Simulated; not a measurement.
# CH₃Al (triplet): one geometry, many settings at a displaced geometry (v2)

What do other methods and options give for CH₃Al (triplet) at this geometry, and how long do they take?

The runs use an electronic-structure code, Gaussian basis; the settings change from run to run.

29 further runs of the same task are left out: 6 for a known fault of the program, 7 that didn't finish, 16 set aside as unsound or not needed. Runs told in other sessions of the task aren't counted.

## Step 1: What is computed

The geometry is a PBE0/def2-TZVP stationary point (not a proven minimum) with its atoms shifted at random (size 0.100 Å).

5 atoms, charge 0, spin multiplicity 3.

Atoms are counted from 1 here; the program's logs count them from 0.

Bond lengths: Al1–C2 1.996 Å, C2–H3 1.024 Å, C2–H4 1.099 Å, C2–H5 1.236 Å. Angles: Al1–C2–H3 111.4°, Al1–C2–H4 107.3°, Al1–C2–H5 110.4°, H3–C2–H4 118.7°, H3–C2–H5 106.0°, H4–C2–H5 102.6°.

## Step 2: BCCD(T) on ROHF/cc-pVDZ

Contents of in.yaml:

```yaml
crystal:
  periodic: [false, false, false]
  atoms:
    - {symbol: Al, position_ang: [0.052832, 0.002448, 0.739567]}
    - {symbol: C, position_ang: [-0.107787, 0.010822, -1.250045]}
    - {symbol: H, position_ang: [-1.086951, -0.021607, -1.546527]}
    - {symbol: H, position_ang: [0.530074, 0.822710, -1.626199]}
    - {symbol: H, position_ang: [0.427025, -0.995581, -1.729082]}
basis:
  gaussian: {orbitals: cc-pVDZ}
magnetization: {spin_polarized: false, initial_magnetization: 2}
hamiltonian: {pseudopotentials: {relativity: none}}
correlation: {method: bccd_t, electrons: outside_noble_gas}
```

Started as:

```
$ dft run in.yaml --threads 1 --pin off --events-out ev --progress --plain --max-ram 2393MiB
```

The program printed (excerpt; [...] marks lines left out):

```text
Functional definition: HF
  name "HF"
  cite "Fock, Z. Phys. 61, 126 (1930) doi:10.1007/BF01340294"
  parent pbe
[...]
442 factors; integrals over basis functions are off by at most 1.1e-3 eV
[...]
mean field -7658.31413566 eV, -281.4378534937 hartree, gradient 1.6e-7 eV, S^2 2.000000; 8 other end points of the search recorded, 0 dependent functions left out
[...]
determinant -7658.31413566 eV, -281.4378534937 hartree, with singles and doubles -7663.96234200 eV, -281.6454212482 hartree
determinant -7658.26061666 eV, -281.4358867068 hartree, with singles and doubles -7663.91418132 eV, -281.6436513760 hartree
determinant -7654.93402806 eV, -281.3136368304 hartree, with singles and doubles -7660.85659299 eV, -281.5312870773 hartree
determinant -7658.31413566 eV, -281.4378534937 hartree, with singles and doubles -7663.96280385 eV, -281.6454382210 hartree
determinant -7658.26061666 eV, -281.4358867068 hartree, with singles and doubles -7663.91448845 eV, -281.6436626628 hartree
6 core orbitals not correlated: weight in the atoms' cores, before any rotation towards them, 1.000 or more for the frozen orbitals, at most 0.000 for the correlated occupied ones
reference -7658.31413566 eV, -281.4378534937 hartree; 6, 4 occupied and 35, 37 virtual orbitals, 442 factors
second order -4.90392959 eV of doubles, -0.02201795 eV of singles
cycle   1  -5.64555958 eV  change    3.1e-3 eV  update   6.9e-3
[...]
cycle  14  -5.64565054 eV  change   -1.0e-6 eV  update   8.1e-6
perturbative correction -0.17423822 eV, -0.0064031363 hartree
Total energy: -7664.13402441 eV, -281.6517304606 hartree
```

Run time: 6 s. Hardware: 1 thread of Arm Neoverse V1, shared host.

From the report: correlation -5.8199 eV; largest double amplitude 0.05.

## Step 3: MP2 on UHF/cc-pVDZ

Changes to in.yaml since step 2:

```diff
@@ -10,4 +10,3 @@
   gaussian: {orbitals: cc-pVDZ}
-magnetization: {spin_polarized: false, initial_magnetization: 2}
-hamiltonian: {pseudopotentials: {relativity: none}}
-correlation: {method: bccd_t, electrons: outside_noble_gas}
+magnetization: {spin_polarized: true, initial_magnetization: 2}
+correlation: {method: mp2, electrons: outside_noble_gas}
```

Launched as before.

The program printed:

```text
Functional definition: HF
  name "HF"
  cite "Fock, Z. Phys. 61, 126 (1930) doi:10.1007/BF01340294"
  parent pbe
  exchange = exact_x
  correlation = 0
442 factors; integrals over basis functions are off by at most 1.1e-3 eV
mean field evaluation 1: about -7656.5969 eV, gradient 1.4e1 eV
mean field evaluation 2: about -7656.6320 eV, gradient 1.4e1 eV
mean field evaluation 4: about -7658.2004 eV, gradient 2.2e0 eV
mean field evaluation 8: about -7658.3470 eV, gradient 2.4e-1 eV
mean field evaluation 16: about -7658.3603 eV, gradient 8.6e-4 eV
mean field evaluation 32: about -7658.3600 eV, gradient 7.5e-2 eV
mean field -7658.36032907 eV, -281.4395510703 hartree, gradient 1.4e-7 eV, S^2 2.008288; 4 other end points of the search recorded, 0 dependent functions left out
6 core orbitals not correlated: weight in the atoms' cores, before any rotation towards them, 1.000 or more for the frozen orbitals, at most 0.000 for the correlated occupied ones
reference -7658.36032907 eV, -281.4395510703 hartree; 6, 4 occupied and 35, 37 virtual orbitals, 442 factors
second order -4.88723233 eV of doubles, -0.00000000 eV of singles
Total energy: -7663.24756140 eV, -281.6191535458 hartree
```

Wall time 0.75 s (1 thread of Arm Neoverse V1, shared host).

From the report: ⟨S²⟩ of the determinant 2.008 (pure triplet: 2.00).

## Step 4: HF (ROHF)/def2-mTZVP

Changes to in.yaml since step 3:

```diff
@@ -9,4 +9,5 @@
 basis:
-  gaussian: {orbitals: cc-pVDZ}
-magnetization: {spin_polarized: true, initial_magnetization: 2}
-correlation: {method: mp2, electrons: outside_noble_gas}
+  gaussian: {orbitals: def2-mTZVP}
+magnetization: {spin_polarized: false, initial_magnetization: 2}
+hamiltonian: {xc: hf}
+output: {forces: true, orbitals: {seedname: orbitals}}
```

Same command.

The program printed (excerpt; [...] marks lines left out):

```text
Functional definition: HF
  name "HF"
  cite "Fock, Z. Phys. 61, 126 (1930) doi:10.1007/BF01340294"
  parent pbe
[...]
476 factors; integrals over basis functions are off by at most 1.1e-3 eV
[...]
mean field -7658.51707294 eV, -281.4453113012 hartree, gradient 1.1e-7 eV, S^2 2.000000; 2 other end points of the search recorded, 0 dependent functions left out
[...]
reference -7658.51707294 eV, -281.4453113012 hartree; 12, 10 occupied and 38, 40 virtual orbitals, 476 factors
Total energy: -7658.51707294 eV, -281.4453113012 hartree
Atom 0 at     0.052832     0.002448     0.739567 Å, force     0.041021    -0.153957    -0.069454 eV/Å
Atom 1 at    -0.107787     0.010822    -1.250045 Å, force     4.439109    -2.704757    -0.274398 eV/Å
Atom 2 at    -1.086951    -0.021607    -1.546527 Å, force    -2.106360     0.441584    -1.051241 eV/Å
Atom 3 at     0.530074     0.822710    -1.626199 Å, force    -0.903415    -0.207055    -0.135886 eV/Å
Atom 4 at     0.427025    -0.995581    -1.729082 Å, force    -1.470355     2.624185     1.530979 eV/Å
Dipole moment:     0.002558     0.016038     0.031910 e Å
```

Wall time 0.84 s (1 thread of Arm Neoverse V1, shared host).

## Step 5: CCSDT/6-31G

Changes to in.yaml since step 4:

```diff
@@ -9,5 +9,6 @@
 basis:
-  gaussian: {orbitals: def2-mTZVP}
-magnetization: {spin_polarized: false, initial_magnetization: 2}
-hamiltonian: {xc: hf}
-output: {forces: true, orbitals: {seedname: orbitals}}
+  gaussian: {orbitals: 6-31G}
+magnetization: {spin_polarized: true, initial_magnetization: 2}
+hamiltonian: {xc: {name: B3LYP}}
+correlation: {method: ccsdt, electrons: outside_noble_gas}
+scf: {lower_state_search: light}
```

Launched as before.

The program printed (excerpt; [...] marks lines left out):

```text
Functional definition: B3LYP
  name "B3LYP"
  cite "Stephens, Devlin, Chabalowski & Frisch, J. Phys. Chem. 98, 11623 (1994) doi:10.1021/j100096a001"
  cite "Becke, Phys. Rev. A 38, 3098 (1988) doi:10.1103/PhysRevA.38.3098"
  cite "Lee, Yang & Parr, Phys. Rev. B 37, 785 (1988) doi:10.1103/PhysRevB.37.785"
  cite "Vosko, Wilk & Nusair, Can. J. Phys. 58, 1200 (1980) doi:10.1139/p80-159"
[...]
626 factors; integrals over basis functions are off by at most 1.7e-7 eV
[...]
mean field -7679.39355243 eV, -282.2125077718 hartree, gradient 1.6e-6 eV, S^2 2.001870; 4 other end points of the search recorded, 0 dependent functions left out
6 core orbitals not correlated: weight in the atoms' cores, before any rotation towards them, 1.000 or more for the frozen orbitals, at most 0.000 for the correlated occupied ones
reference -7657.04177375 eV, -281.3910950559 hartree; 6, 4 occupied and 16, 18 virtual orbitals, 626 factors
second order -3.12380103 eV of doubles, -0.12825977 eV of singles
cycle   1  -3.55039015 eV  change   -3.0e-1 eV  update   6.3e-2
[...]
cycle  21  -3.86010642 eV  change   -8.2e-7 eV  update   5.9e-7
Total energy: -7660.90188016 eV, -281.5329513502 hartree
```

It took 7 s on 1 thread of Arm Neoverse V1, shared host.

From the report: ⟨S²⟩ of the determinant 2.002 (pure triplet: 2.00); correlation -3.8601 eV; T1 0.019; largest double amplitude 0.05. The orbitals are Kohn-Sham ones, so correlation energy and T1 don't compare with those on Hartree-Fock orbitals.

## Step 6: MRCISD+Q(2,3)/STO-3G

Changes to in.yaml since step 5:

```diff
@@ -9,6 +9,5 @@
 basis:
-  gaussian: {orbitals: 6-31G}
-magnetization: {spin_polarized: true, initial_magnetization: 2}
-hamiltonian: {xc: {name: B3LYP}}
-correlation: {method: ccsdt, electrons: outside_noble_gas}
-scf: {lower_state_search: light}
+  gaussian: {orbitals: STO-3G}
+magnetization: {spin_polarized: false, initial_magnetization: 2}
+correlation: {method: fic_mrcisd_q, electrons: outside_noble_gas, active_space: {window: {electrons: 2, orbitals: 3}}}
+scf: {lower_state_search: full}
```

The command is unchanged.

The program printed (excerpt; [...] marks lines left out):

```text
Functional definition: HF
  name "HF"
  cite "Fock, Z. Phys. 61, 126 (1930) doi:10.1007/BF01340294"
  parent pbe
[...]
198 factors; integrals over basis functions are off by at most 8.8e-5 eV
[...]
mean field -7563.99051614 eV, -277.9715244111 hartree, gradient 5.9e-6 eV, S^2 2.000000; 9 other end points of the search recorded, 0 dependent functions left out
reference -7563.99051614 eV, -277.9715244111 hartree; 12, 10 occupied and 5, 7 virtual orbitals, 198 factors
state -7563.99051614 eV, -277.9715244111 hartree
contracted CI cycle   1: correlation 0.00000000 eV, 0.0000000000 hartree, residual 1.07e1 eV
contracted CI cycle   2: correlation -2.27613759 eV, -0.0836465137 hartree, residual 2.09e0 eV
contracted CI cycle   3: correlation -2.38727781 eV, -0.0877308414 hartree, residual 4.24e-1 eV
contracted CI cycle   4: correlation -2.39304220 eV, -0.0879426789 hartree, residual 1.44e-1 eV
contracted CI cycle   5: correlation -2.39379985 eV, -0.0879705217 hartree, residual 4.70e-2 eV
contracted CI cycle   6: correlation -2.39387242 eV, -0.0879731888 hartree, residual 1.48e-2 eV
contracted CI cycle   7: correlation -2.39387803 eV, -0.0879733949 hartree, residual 3.71e-3 eV
contracted CI cycle   8: correlation -2.39387839 eV, -0.0879734082 hartree, residual 8.93e-4 eV
contracted CI cycle   9: correlation -2.39387841 eV, -0.0879734090 hartree, residual 2.17e-4 eV
state -7563.99051614 eV, -277.9715244111 hartree; corrected -7566.52941709 eV, -278.0648273002 hartree
WARN: 1 active orbitals are nearly empty or full. The corrections depend on them more than the energy does, and are more stable in an active space without them
Total energy: -7566.52941709 eV, -278.0648273002 hartree
```

It took 0.51 s on 1 thread of Arm Neoverse V1, shared host.

From the report: 9 determinants; active occupations 1.00, 1.00, 0.00. The report marks this result as in doubt.

## Step 7: CASSCF(2,3)/STO-3G

Changes to in.yaml since step 6:

```diff
@@ -11,3 +11,2 @@
 magnetization: {spin_polarized: false, initial_magnetization: 2}
-correlation: {method: fic_mrcisd_q, electrons: outside_noble_gas, active_space: {window: {electrons: 2, orbitals: 3}}}
-scf: {lower_state_search: full}
+correlation: {active_space: {window: {electrons: 2, orbitals: 3}, states: [{multiplicity: 3, weights: [0.5, 0.5]}], root: 0}}
```

The command is unchanged.

The program printed:

```text
Functional definition: HF
  name "HF"
  cite "Fock, Z. Phys. 61, 126 (1930) doi:10.1007/BF01340294"
  parent pbe
  exchange = exact_x
  correlation = 0
282 factors; integrals over basis functions are off by at most 3.8e-8 eV
mean field evaluation 1: about -7562.6325 eV, gradient 7.6e0 eV
mean field evaluation 2: about -7562.6796 eV, gradient 7.5e0 eV
mean field evaluation 4: about -7563.8779 eV, gradient 1.7e0 eV
mean field evaluation 8: about -7563.9858 eV, gradient 3.6e-2 eV
mean field evaluation 16: about -7563.9891 eV, gradient 1.2e-1 eV
mean field evaluation 32: about -7563.9796 eV, gradient 5.3e-1 eV
mean field -7563.99067279 eV, -277.9715301678 hartree, gradient 6.1e-6 eV, S^2 2.000000; 4 other end points of the search recorded, 0 dependent functions left out
reference -7563.99067279 eV, -277.9715301678 hartree; 12, 10 occupied and 5, 7 virtual orbitals, 282 factors
state -7563.98878117 eV, -277.9714606521 hartree
state -7563.96834292 eV, -277.9707095605 hartree
Total energy: -7563.98878117 eV, -277.9714606521 hartree
```

Wall time 0.18 s (1 thread of Arm Neoverse V1, shared host).

From the report: 9 determinants; active occupations (of the averaged states) 1.00, 0.50, 0.50.

## Step 8: BCCD(T) on UHF/cc-pVDZ

Changes to in.yaml since step 7:

```diff
@@ -9,4 +9,4 @@
 basis:
-  gaussian: {orbitals: STO-3G}
-magnetization: {spin_polarized: false, initial_magnetization: 2}
-correlation: {active_space: {window: {electrons: 2, orbitals: 3}, states: [{multiplicity: 3, weights: [0.5, 0.5]}], root: 0}}
+  gaussian: {orbitals: cc-pVDZ, fitting: {mean_field: def2-universal-jkfit}}
+magnetization: {spin_polarized: true, initial_magnetization: 2}
+correlation: {method: bccd_t, electrons: outside_noble_gas}
```

The command is unchanged.

The program printed (excerpt; [...] marks lines left out):

```text
Functional definition: HF
  name "HF"
  cite "Fock, Z. Phys. 61, 126 (1930) doi:10.1007/BF01340294"
  parent pbe
[...]
257 factors; integrals over basis functions are off by at most 3.3e-1 eV
[...]
mean field -7658.36058993 eV, -281.4395606567 hartree, gradient 6.8e-6 eV, S^2 2.008286; 8 other end points of the search recorded, 0 dependent functions left out
determinant -7658.36058993 eV, -281.4395606567 hartree, with singles and doubles -7663.96613050 eV, -281.6455604729 hartree
determinant -7658.30762482 eV, -281.4376142247 hartree, with singles and doubles -7663.91809019 eV, -281.6437950242 hartree
determinant -7655.35858586 eV, -281.3292390420 hartree, with singles and doubles -7660.55573688 eV, -281.5202308193 hartree
determinant -7655.04949148 eV, -281.3178800329 hartree, with singles and doubles -7660.86612500 eV, -281.5316373723 hartree
determinant -7658.36058993 eV, -281.4395606567 hartree, with singles and doubles -7663.96674125 eV, -281.6455829176 hartree
determinant -7658.30762482 eV, -281.4376142247 hartree, with singles and doubles -7663.91852976 eV, -281.6438111783 hartree
6 core orbitals not correlated: weight in the atoms' cores, before any rotation towards them, 1.000 or more for the frozen orbitals, at most 0.000 for the correlated occupied ones
reference -7658.36058993 eV, -281.4395606567 hartree; 6, 4 occupied and 35, 37 virtual orbitals, 257 factors
second order -4.88303019 eV of doubles, -0.00000000 eV of singles
cycle   1  -5.59950498 eV  change    6.6e-3 eV  update   4.4e-3
[...]
cycle  13  -5.59962265 eV  change    5.2e-6 eV  update   6.7e-6
perturbative correction -0.17431211 eV, -0.0064058517 hartree
Total energy: -7664.13452469 eV, -281.6517488454 hartree
```

Wall time 4.6 s (1 thread of Arm Neoverse V1, shared host).

From the report: ⟨S²⟩ of the determinant 2.008 (pure triplet: 2.00); correlation -5.7739 eV; largest double amplitude 0.05.

## Step 9: BCCD/def2-mTZVP

Changes to in.yaml since step 8:

```diff
@@ -9,4 +9,5 @@
 basis:
-  gaussian: {orbitals: cc-pVDZ, fitting: {mean_field: def2-universal-jkfit}}
-magnetization: {spin_polarized: true, initial_magnetization: 2}
-correlation: {method: bccd_t, electrons: outside_noble_gas}
+  gaussian: {orbitals: def2-mTZVP}
+magnetization: {spin_polarized: false, initial_magnetization: 2}
+hamiltonian: {xc: {name: PBE}}
+correlation: {method: bccd, electrons: outside_noble_gas, diis_vectors: 1}
```

Same command.

The program printed (excerpt; [...] marks lines left out):

```text
Functional definition: PBE
  name "PBE"
  cite "Perdew, Burke & Ernzerhof, Phys. Rev. Lett. 77, 3865 (1996) doi:10.1103/PhysRevLett.77.3865"
  parent pbe
[...]
476 factors; integrals over basis functions are off by at most 1.1e-3 eV
[...]
mean field -7674.62302137 eV, -282.0371939890 hartree, gradient 1.1e-7 eV, S^2 2.000000; 3 other end points of the search recorded, 0 dependent functions left out
[...]
6 core orbitals not correlated: weight in the atoms' cores, before any rotation towards them, 1.000 or more for the frozen orbitals, at most 0.000 for the correlated occupied ones
reference -7658.03055103 eV, -281.4274319510 hartree; 6, 4 occupied and 38, 40 virtual orbitals, 476 factors
second order -4.77202038 eV of doubles, -0.29279111 eV of singles
cycle   1  -5.25774272 eV  change   -2.0e-1 eV  update   6.0e-2
[...]
cycle  83  -5.46800520 eV  change    2.8e-6 eV  update   1.2e-5
Total energy: -7663.49855623 eV, -281.6283774357 hartree
```

It took 11 s on 1 thread of Arm Neoverse V1, shared host.

From the report: correlation -5.4680 eV; largest double amplitude 0.04.

## Step 10: CCSD on UHF/def2-SVP

Changes to in.yaml since step 9:

```diff
@@ -9,5 +9,6 @@
 basis:
-  gaussian: {orbitals: def2-mTZVP}
-magnetization: {spin_polarized: false, initial_magnetization: 2}
-hamiltonian: {xc: {name: PBE}}
-correlation: {method: bccd, electrons: outside_noble_gas, diis_vectors: 1}
+  gaussian: {orbitals: def2-SVP}
+magnetization: {spin_polarized: true, initial_magnetization: 2}
+correlation: {method: ccsd, electrons: all}
+accuracy: high
+scf: {omitted_lower_state_checks: [cluster_reference]}
```

Same command.

The program printed (excerpt; [...] marks lines left out):

```text
Functional definition: HF
  name "HF"
  cite "Fock, Z. Phys. 61, 126 (1930) doi:10.1007/BF01340294"
  parent pbe
[...]
1020 factors; integrals over basis functions are off by at most 3.6e-9 eV
[...]
mean field -7655.35816133 eV, -281.3292234407 hartree, gradient 2.1e-8 eV, S^2 2.006288; 4 other end points of the search recorded, 0 dependent functions left out
reference -7655.35816133 eV, -281.3292234407 hartree; 12, 10 occupied and 35, 37 virtual orbitals, 1020 factors
second order -5.13984291 eV of doubles, -0.00000000 eV of singles
cycle   1  -5.58286261 eV  change   -4.4e-1 eV  update   5.8e-2
[...]
cycle  27  -5.81278167 eV  change  -9.9e-10 eV  update   2.1e-9
Total energy: -7661.17094300 eV, -281.5428392271 hartree
Checks for a lower state left out: cluster_reference
```

It took 11 s on 1 thread of Arm Neoverse V1, shared host; peak memory 0.25 GiB.

From the report: ⟨S²⟩ of the determinant 2.006 (pure triplet: 2.00); correlation -5.8128 eV; T1 0.013; largest double amplitude 0.04.

## Step 11: All runs side by side


| level | correlated | functions | energy (eV) | from UCCSDT(Q) (meV) | time |
| --- | --- | --- | --- | --- | --- |
| BCCD(T) on ROHF/cc-pVDZ | outside noble gas | 47 | -7664.1340 |  | 6 s |
| MP2 on UHF/cc-pVDZ | outside noble gas | 47 | -7663.2476 | 919.4 | 0.75 s |
| HF (ROHF)/def2-mTZVP |  | 50 | -7658.5171 |  | 0.84 s |
| CCSDT/6-31G (on B3LYP orbitals) | outside noble gas | 28 | -7660.9019 |  | 7 s |
| MRCISD+Q(2,3)/STO-3G † | outside noble gas | 17 | -7566.5294 |  | 0.51 s |
| CASSCF(2,3)/STO-3G (lowest root of an average) |  | 17 | -7563.9888 |  | 0.18 s |
| BCCD(T) on UHF/cc-pVDZ | outside noble gas | 47 | -7664.1345 | 32.5 | 4.6 s |
| BCCD/def2-mTZVP (on PBE orbitals) | outside noble gas | 50 | -7663.4986 |  | 11 s |
| CCSD on UHF/def2-SVP | all | 47 | -7661.1709 |  | 11 s |

## Step 12: What came out

| quantity | value |
| --- | --- |
| runs | 9 |
| quickest | CASSCF(2,3)/STO-3G (lowest root of an average), 0.18 s |
| slowest | BCCD/def2-mTZVP (on PBE orbitals), 11 s |

**Reading.** Total energies in different bases, with other cores or another treatment of relativity can't be set against each other. BCCD/def2-mTZVP (on PBE orbitals) took 58 times as long as CASSCF(2,3)/STO-3G (lowest root of an average); the jobs differ in more than the method. Among the correlated runs with a miss given, it spans +32 to +919 meV.
